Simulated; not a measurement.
# AlH4 (doublet): PBE, r2SCAN, PBE0, B3LYP, BHLYP over vertical spin and charge gaps and displaced geometries, 6-31G, part 2 of 3

Gaussian basis; 6-31G, all electrons in the functionals. Earlier steps stand in the parts before.

**12. r2SCAN, displaced geometry v1**

The input, in.yaml:

```yaml
crystal:
  periodic: [false, false, false]
  atoms:
    - {symbol: Al, position_ang: [-0.056377, 0.000020, -0.127427]}
    - {symbol: H, position_ang: [0.451379, -0.014468, 1.979960]}
    - {symbol: H, position_ang: [-0.266445, 0.034134, 1.907963]}
    - {symbol: H, position_ang: [0.681145, 1.363536, -0.207420]}
    - {symbol: H, position_ang: [0.643072, -1.383724, -0.269403]}
basis:
  gaussian: {orbitals: 6-31G}
magnetization: {spin_polarized: true, initial_magnetization: 1}
hamiltonian: {xc: {name: r2SCAN}}
```

Started as:

```sh
$ dft run in.yaml --threads 1 --pin off --events-out ev --progress --plain --max-ram 2393MiB
```

Log, shortened:

```text
Functional definition: r2SCAN
  name "r2SCAN"
  cite "Furness, Kaplan, Ning, Perdew & Sun, J. Phys. Chem. Lett. 11, 8208 (2020) doi:10.1021/acs.jpclett.0c02405"
  cite "Furness, Kaplan, Ning, Perdew & Sun, J. Phys. Chem. Lett. 11, 9248 (2020) doi:10.1021/acs.jpclett.0c03077"
  parent r2scan
[...]
266 factors; integrals over basis functions are off by at most 1.2e-3 eV
[...]
mean field -6657.56555046 eV, -244.6610213193 hartree, gradient 2.6e-5 eV, S^2 0.751286; 0 other end points of the search recorded, 0 dependent functions left out
reference -6657.56556695 eV, -244.6610219253 hartree; 9, 8 occupied and 12, 13 virtual orbitals, 266 factors
Total energy: -6657.56556695 eV, -244.6610219253 hartree
```

Wall time 0.84 s (1 thread of Intel Xeon Platinum 8488C, shared host).

From the report: ⟨S²⟩ of the determinant 0.751 (pure doublet: 0.75).

From charge 0, doublet: +0.083 eV.

**13. r2SCAN, displaced geometry v2**

The input, in.yaml:

```yaml
crystal:
  periodic: [false, false, false]
  atoms:
    - {symbol: Al, position_ang: [-0.047956, 0.006434, -0.131318]}
    - {symbol: H, position_ang: [0.295759, 0.016463, 1.998816]}
    - {symbol: H, position_ang: [-0.393409, -0.026669, 1.961252]}
    - {symbol: H, position_ang: [0.740067, 1.310277, -0.165719]}
    - {symbol: H, position_ang: [0.641319, -1.472295, -0.279096]}
basis:
  gaussian: {orbitals: 6-31G}
magnetization: {spin_polarized: true, initial_magnetization: 1}
hamiltonian: {xc: {name: r2SCAN}}
```

The command is unchanged.

Log, shortened:

```text
Functional definition: r2SCAN
  name "r2SCAN"
  cite "Furness, Kaplan, Ning, Perdew & Sun, J. Phys. Chem. Lett. 11, 8208 (2020) doi:10.1021/acs.jpclett.0c02405"
  cite "Furness, Kaplan, Ning, Perdew & Sun, J. Phys. Chem. Lett. 11, 9248 (2020) doi:10.1021/acs.jpclett.0c03077"
  parent r2scan
[...]
266 factors; integrals over basis functions are off by at most 1.2e-3 eV
[...]
mean field -6657.49422150 eV, -244.6584000283 hartree, gradient 3.8e-5 eV, S^2 0.751175; 0 other end points of the search recorded, 0 dependent functions left out
reference -6657.49423796 eV, -244.6584006332 hartree; 9, 8 occupied and 12, 13 virtual orbitals, 266 factors
Total energy: -6657.49423796 eV, -244.6584006332 hartree
```

Wall time 0.9 s (1 thread of Intel Xeon Platinum 8488C, shared host).

From the report: ⟨S²⟩ of the determinant 0.751 (pure doublet: 0.75).

From charge 0, doublet: +0.154 eV.

**14. PBE0, charge 0, doublet**

The input, in.yaml:

```yaml
crystal:
  periodic: [false, false, false]
  atoms:
    - {symbol: Al, position_ang: [-0.059867, 0.000147, -0.132768]}
    - {symbol: H, position_ang: [0.448722, 0.001802, 1.985772]}
    - {symbol: H, position_ang: [-0.317066, -0.008906, 1.956389]}
    - {symbol: H, position_ang: [0.733301, 1.383310, -0.188797]}
    - {symbol: H, position_ang: [0.737612, -1.380129, -0.199290]}
basis:
  gaussian: {orbitals: 6-31G}
magnetization: {spin_polarized: true, initial_magnetization: 1}
hamiltonian: {xc: {name: PBE0}}
output: {forces: true, orbitals: {seedname: orbitals}}
```

The command is unchanged.

Log:

```text
Functional definition: PBE0
  name "PBE0"
  cite "Adamo & Barone, J. Chem. Phys. 110, 6158 (1999) doi:10.1063/1.478522"
  cite "Perdew, Burke & Ernzerhof, Phys. Rev. Lett. 77, 3865 (1996) doi:10.1103/PhysRevLett.77.3865"
  parent pbe
  parameter a = 0.25
  parameter kappa = 0.804
  parameter beta = 0.06672455060314922
  exchange = (1 - a)*pbe_x(kappa = kappa, mu = beta*pi^2/3) + a*exact_x
  correlation = pbe_c(beta = beta)
266 factors; integrals over basis functions are off by at most 1.1e-3 eV
mean field evaluation 1: about -6654.8126 eV, gradient 5.3e0 eV
mean field evaluation 2: about -6655.0663 eV, gradient 1.9e0 eV
mean field evaluation 4: about -6655.1061 eV, gradient 3.1e-1 eV
mean field evaluation 8: about -6655.1636 eV, gradient 3.1e-2 eV
mean field -6655.16362529 eV, -244.5727521975 hartree, gradient 3.3e-5 eV, S^2 0.750612; 0 other end points of the search recorded, 0 dependent functions left out
the calculation of the forces begins
reference -6655.16365767 eV, -244.5727533875 hartree; 9, 8 occupied and 12, 13 virtual orbitals, 266 factors
Total energy: -6655.16365767 eV, -244.5727533875 hartree
Atom 0 at    -0.059867     0.000147    -0.132768 Å, force    -0.323381    -0.000075    -0.292352 eV/Å
Atom 1 at     0.448722     0.001802     1.985772 Å, force    -0.157394    -0.003707     0.173098 eV/Å
Atom 2 at    -0.317066    -0.008906     1.956389 Å, force     0.194553     0.002678     0.121071 eV/Å
Atom 3 at     0.733301     1.383310    -0.188797 Å, force     0.142697     0.245374    -0.000527 eV/Å
Atom 4 at     0.737612    -1.380129    -0.199290 Å, force     0.143524    -0.244270    -0.001290 eV/Å
Dipole moment:    -0.086593    -0.000617     0.212410 e Å
```

It took 0.57 s on 1 thread of Intel Xeon Platinum 8488C, shared host.

From the report: ⟨S²⟩ of the determinant 0.751 (pure doublet: 0.75).

**15. PBE0, charge 0, quartet**

Changes to in.yaml since step 14:

```diff
@@ -10,3 +10,3 @@
   gaussian: {orbitals: 6-31G}
-magnetization: {spin_polarized: true, initial_magnetization: 1}
+magnetization: {spin_polarized: true, initial_magnetization: 3}
 hamiltonian: {xc: {name: PBE0}}
```

Same command.

Log:

```text
Functional definition: PBE0
  name "PBE0"
  cite "Adamo & Barone, J. Chem. Phys. 110, 6158 (1999) doi:10.1063/1.478522"
  cite "Perdew, Burke & Ernzerhof, Phys. Rev. Lett. 77, 3865 (1996) doi:10.1103/PhysRevLett.77.3865"
  parent pbe
  parameter a = 0.25
  parameter kappa = 0.804
  parameter beta = 0.06672455060314922
  exchange = (1 - a)*pbe_x(kappa = kappa, mu = beta*pi^2/3) + a*exact_x
  correlation = pbe_c(beta = beta)
266 factors; integrals over basis functions are off by at most 1.1e-3 eV
mean field evaluation 1: about -6649.2268 eV, gradient 3.4e0 eV
mean field evaluation 2: about -6649.3954 eV, gradient 9.5e-1 eV
mean field evaluation 4: about -6649.4664 eV, gradient 1.1e0 eV
mean field evaluation 8: about -6649.4820 eV, gradient 2.4e-2 eV
mean field evaluation 16: about -6649.4820 eV, gradient 4.5e-5 eV
mean field -6649.48196868 eV, -244.3639551683 hartree, gradient 4.5e-5 eV, S^2 3.761186; 0 other end points of the search recorded, 0 dependent functions left out
the calculation of the forces begins
reference -6649.48200504 eV, -244.3639565043 hartree; 10, 7 occupied and 11, 14 virtual orbitals, 266 factors
Total energy: -6649.48200504 eV, -244.3639565043 hartree
Atom 0 at    -0.059867     0.000147    -0.132768 Å, force    -3.485470    -0.005411    -2.691143 eV/Å
Atom 1 at     0.448722     0.001802     1.985772 Å, force    -0.144372    -0.010057     1.448678 eV/Å
Atom 2 at    -0.317066    -0.008906     1.956389 Å, force     0.777155     0.011812     0.552963 eV/Å
Atom 3 at     0.733301     1.383310    -0.188797 Å, force     1.424035     0.997029     0.350253 eV/Å
Atom 4 at     0.737612    -1.380129    -0.199290 Å, force     1.428652    -0.993373     0.339249 eV/Å
Dipole moment:     0.270193    -0.001039     0.515109 e Å
```

Run time: 0.66 s. Hardware: 1 thread of Intel Xeon Platinum 8488C, shared host.

From the report: ⟨S²⟩ of the determinant 3.761 (pure quartet: 3.75).

From charge 0, doublet: +5.682 eV.

**16. PBE0, charge 1, singlet**

Changes to in.yaml since step 15:

```diff
@@ -10,4 +10,4 @@
   gaussian: {orbitals: 6-31G}
-magnetization: {spin_polarized: true, initial_magnetization: 3}
+total_charge: 1
 hamiltonian: {xc: {name: PBE0}}
-output: {forces: true, orbitals: {seedname: orbitals}}
+output: {orbitals: {seedname: orbitals}}
```

The command is unchanged.

Log, shortened:

```text
Functional definition: PBE0
  name "PBE0"
  cite "Adamo & Barone, J. Chem. Phys. 110, 6158 (1999) doi:10.1063/1.478522"
  cite "Perdew, Burke & Ernzerhof, Phys. Rev. Lett. 77, 3865 (1996) doi:10.1103/PhysRevLett.77.3865"
  parent pbe
[...]
266 factors; integrals over basis functions are off by at most 1.1e-3 eV
[...]
mean field -6647.33174192 eV, -244.2849357923 hartree, gradient 1.2e-5 eV, S^2 0.000000; 0 other end points of the search recorded, 0 dependent functions left out
reference -6647.33176581 eV, -244.2849366701 hartree; 8, 8 occupied and 13, 13 virtual orbitals, 266 factors
Total energy: -6647.33176581 eV, -244.2849366701 hartree
```

It took 0.27 s on 1 thread of Intel Xeon Platinum 8488C, shared host.

From charge 0, doublet: +7.832 eV.

**17. PBE0, charge 1, triplet**

Changes to in.yaml since step 16:

```diff
@@ -11,2 +11,3 @@
 total_charge: 1
+magnetization: {spin_polarized: true, initial_magnetization: 2}
 hamiltonian: {xc: {name: PBE0}}
```

The command is unchanged.

Log, shortened:

```text
Functional definition: PBE0
  name "PBE0"
  cite "Adamo & Barone, J. Chem. Phys. 110, 6158 (1999) doi:10.1063/1.478522"
  cite "Perdew, Burke & Ernzerhof, Phys. Rev. Lett. 77, 3865 (1996) doi:10.1103/PhysRevLett.77.3865"
  parent pbe
[...]
266 factors; integrals over basis functions are off by at most 1.1e-3 eV
[...]
mean field -6644.25889563 eV, -244.1720107740 hartree, gradient 3.0e-5 eV, S^2 2.018503; 0 other end points of the search recorded, 0 dependent functions left out
reference -6644.25892493 eV, -244.1720118508 hartree; 9, 7 occupied and 12, 14 virtual orbitals, 266 factors
Total energy: -6644.25892493 eV, -244.1720118508 hartree
```

It took 0.45 s on 1 thread of Intel Xeon Platinum 8488C, shared host.

From the report: ⟨S²⟩ of the determinant 2.019 (pure triplet: 2.00).

From charge 0, doublet: +10.905 eV.

**18. PBE0, displaced geometry v1**

The input, in.yaml:

```yaml
crystal:
  periodic: [false, false, false]
  atoms:
    - {symbol: Al, position_ang: [-0.056377, 0.000020, -0.127427]}
    - {symbol: H, position_ang: [0.451379, -0.014468, 1.979960]}
    - {symbol: H, position_ang: [-0.266445, 0.034134, 1.907963]}
    - {symbol: H, position_ang: [0.681145, 1.363536, -0.207420]}
    - {symbol: H, position_ang: [0.643072, -1.383724, -0.269403]}
basis:
  gaussian: {orbitals: 6-31G}
magnetization: {spin_polarized: true, initial_magnetization: 1}
hamiltonian: {xc: {name: PBE0}}
output: {orbitals: {seedname: orbitals}}
```

The command is unchanged.

Log, shortened:

```text
Functional definition: PBE0
  name "PBE0"
  cite "Adamo & Barone, J. Chem. Phys. 110, 6158 (1999) doi:10.1063/1.478522"
  cite "Perdew, Burke & Ernzerhof, Phys. Rev. Lett. 77, 3865 (1996) doi:10.1103/PhysRevLett.77.3865"
  parent pbe
[...]
266 factors; integrals over basis functions are off by at most 1.2e-3 eV
[...]
mean field -6655.07453573 eV, -244.5694782167 hartree, gradient 3.4e-5 eV, S^2 0.750623; 0 other end points of the search recorded, 0 dependent functions left out
reference -6655.07456860 eV, -244.5694794244 hartree; 9, 8 occupied and 12, 13 virtual orbitals, 266 factors
Total energy: -6655.07456860 eV, -244.5694794244 hartree
```

It took 0.63 s on 1 thread of Intel Xeon Platinum 8488C, shared host.

From the report: ⟨S²⟩ of the determinant 0.751 (pure doublet: 0.75).

From charge 0, doublet: +0.089 eV.

**19. PBE0, displaced geometry v2**

The input, in.yaml:

```yaml
crystal:
  periodic: [false, false, false]
  atoms:
    - {symbol: Al, position_ang: [-0.047956, 0.006434, -0.131318]}
    - {symbol: H, position_ang: [0.295759, 0.016463, 1.998816]}
    - {symbol: H, position_ang: [-0.393409, -0.026669, 1.961252]}
    - {symbol: H, position_ang: [0.740067, 1.310277, -0.165719]}
    - {symbol: H, position_ang: [0.641319, -1.472295, -0.279096]}
basis:
  gaussian: {orbitals: 6-31G}
magnetization: {spin_polarized: true, initial_magnetization: 1}
hamiltonian: {xc: {name: PBE0}}
output: {orbitals: {seedname: orbitals}}
```

Launched as before.

Log, shortened:

```text
Functional definition: PBE0
  name "PBE0"
  cite "Adamo & Barone, J. Chem. Phys. 110, 6158 (1999) doi:10.1063/1.478522"
  cite "Perdew, Burke & Ernzerhof, Phys. Rev. Lett. 77, 3865 (1996) doi:10.1103/PhysRevLett.77.3865"
  parent pbe
[...]
266 factors; integrals over basis functions are off by at most 1.2e-3 eV
[...]
mean field -6655.00437351 eV, -244.5668998027 hartree, gradient 2.8e-5 eV, S^2 0.750557; 0 other end points of the search recorded, 0 dependent functions left out
reference -6655.00440631 eV, -244.5669010080 hartree; 9, 8 occupied and 12, 13 virtual orbitals, 266 factors
Total energy: -6655.00440631 eV, -244.5669010080 hartree
```

Wall time 0.63 s (1 thread of Intel Xeon Platinum 8488C, shared host).

From the report: ⟨S²⟩ of the determinant 0.751 (pure doublet: 0.75).

From charge 0, doublet: +0.159 eV.

**20. B3LYP, charge 0, doublet**

The input, in.yaml:

```yaml
crystal:
  periodic: [false, false, false]
  atoms:
    - {symbol: Al, position_ang: [-0.059867, 0.000147, -0.132768]}
    - {symbol: H, position_ang: [0.448722, 0.001802, 1.985772]}
    - {symbol: H, position_ang: [-0.317066, -0.008906, 1.956389]}
    - {symbol: H, position_ang: [0.733301, 1.383310, -0.188797]}
    - {symbol: H, position_ang: [0.737612, -1.380129, -0.199290]}
basis:
  gaussian: {orbitals: 6-31G}
magnetization: {spin_polarized: true, initial_magnetization: 1}
hamiltonian: {xc: {name: B3LYP}}
```

Same command.

Log, shortened:

```text
Functional definition: B3LYP
  name "B3LYP"
  cite "Stephens, Devlin, Chabalowski & Frisch, J. Phys. Chem. 98, 11623 (1994) doi:10.1021/j100096a001"
  cite "Becke, Phys. Rev. A 38, 3098 (1988) doi:10.1103/PhysRevA.38.3098"
  cite "Lee, Yang & Parr, Phys. Rev. B 37, 785 (1988) doi:10.1103/PhysRevB.37.785"
  cite "Vosko, Wilk & Nusair, Can. J. Phys. 58, 1200 (1980) doi:10.1139/p80-159"
[...]
266 factors; integrals over basis functions are off by at most 1.1e-3 eV
[...]
mean field -6659.32137164 eV, -244.7255465576 hartree, gradient 3.0e-5 eV, S^2 0.750474; 0 other end points of the search recorded, 0 dependent functions left out
reference -6659.32159690 eV, -244.7255548360 hartree; 9, 8 occupied and 12, 13 virtual orbitals, 266 factors
Total energy: -6659.32159690 eV, -244.7255548360 hartree
```

Wall time 0.51 s (1 thread of Intel Xeon Platinum 8488C, shared host).

From the report: ⟨S²⟩ of the determinant 0.750 (pure doublet: 0.75).

**21. B3LYP, charge 0, quartet**

Changes to in.yaml since step 20:

```diff
@@ -10,3 +10,3 @@
   gaussian: {orbitals: 6-31G}
-magnetization: {spin_polarized: true, initial_magnetization: 1}
+magnetization: {spin_polarized: true, initial_magnetization: 3}
 hamiltonian: {xc: {name: B3LYP}}
```

Same command.

Log, shortened:

```text
Functional definition: B3LYP
  name "B3LYP"
  cite "Stephens, Devlin, Chabalowski & Frisch, J. Phys. Chem. 98, 11623 (1994) doi:10.1021/j100096a001"
  cite "Becke, Phys. Rev. A 38, 3098 (1988) doi:10.1103/PhysRevA.38.3098"
  cite "Lee, Yang & Parr, Phys. Rev. B 37, 785 (1988) doi:10.1103/PhysRevB.37.785"
  cite "Vosko, Wilk & Nusair, Can. J. Phys. 58, 1200 (1980) doi:10.1139/p80-159"
[...]
266 factors; integrals over basis functions are off by at most 1.1e-3 eV
[...]
mean field -6653.48549529 eV, -244.5110820576 hartree, gradient 3.8e-5 eV, S^2 3.760035; 0 other end points of the search recorded, 0 dependent functions left out
reference -6653.48572476 eV, -244.5110904904 hartree; 10, 7 occupied and 11, 14 virtual orbitals, 266 factors
Total energy: -6653.48572476 eV, -244.5110904904 hartree
```

Wall time 0.54 s (1 thread of Intel Xeon Platinum 8488C, shared host).

From the report: ⟨S²⟩ of the determinant 3.760 (pure quartet: 3.75).

From charge 0, doublet: +5.836 eV.

[end of part 2 of 3]
